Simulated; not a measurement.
Computed properties of TiCo

TiCo:
```
TiCo
1.0
    2.93862     0.00000     0.00000
    0.00000     2.93862     0.00000
    0.00000     0.00000     2.93862
Ti Co
1 1
Cartesian
  0.00000   0.00000   0.00000
  1.46931   1.46931   1.46931
```
The run is spin-polarised; directions of the spins, atom by atom: 0 ↑.

Space group Pm-3m (No. 221), CsCl type; conventional cell a = 2.9386 Å, b = 2.9386 Å, c = 2.9386 Å, α = 90.00°, β = 90.00°, γ = 90.00°.

Method: DFT-PBEsol with PAW potentials. The cell and atoms are relaxed at this level. Other levels are named where they apply.

Cell and energy:

- Volume per atom: 12.69 Å³
- Density: 6.99 g/cm³
- Formation energy from the elements (no fitted shifts): -0.40 eV/atom

Electronic structure:

* **Electronic character**: metallic (no gap)
* **Density of states at the Fermi level**: 1.1 states/eV per atom (mean over ±0.08 eV)

Magnetism:

- Magnetic order: ferromagnetic
- Net moment: 0.32 μB per atom

Mechanics:

- Bulk modulus (Birch–Murnaghan fit) = 180 GPa
- Pressure derivative B′ = 4.7
- Elastic constants (relaxed ions, GPa) = C11 = 234, C12 = 154, C44 = 64.6
- Mechanical stability = stable (all eigenvalues of C positive)
- Hill bulk and shear moduli = 181 and 53.4 GPa
- Young's modulus = 146 GPa
- Poisson's ratio = 0.37
- Debye temperature from the elastic constants = 398 K

Measured values beside these (the calculation is for a static lattice, so differences also hold thermal and zero-point effects unless the basis says static lattice):

| quantity | measured | PBEsol | basis and source |
|---|---|---|---|
| a (Å) | 2.995 | 2.939 | room temperature; as given in arXiv:1910.09660 |
| B₀ (GPa) | 154 | 180 | room temperature; as given in arXiv:1910.09660 |
| ΔH_f (eV/atom) | -0.43 | -0.40 | room temperature; 298 K; as given in Amanda Wang, Ryan Kingsbury, Matthew McDermott et al., Scientific Reports (2021), doi:10.1038/s41598-021-94550-5 |

The cell was relaxed with PBEsol under the symmetry of its start. The final state is ferromagnetic, chosen from 3 collinear starts compared on coarse meshes (ties went to the first, and starts can fall back to one state), not a proven ground state. As this level gives no gap, shear constants depend on the k-mesh and smearing (Fermi–Dirac, 0.1 eV here). The references are the lowest solids computed at this level, not always the standard phases.

Potentials: the later of the program's two PAW sets.
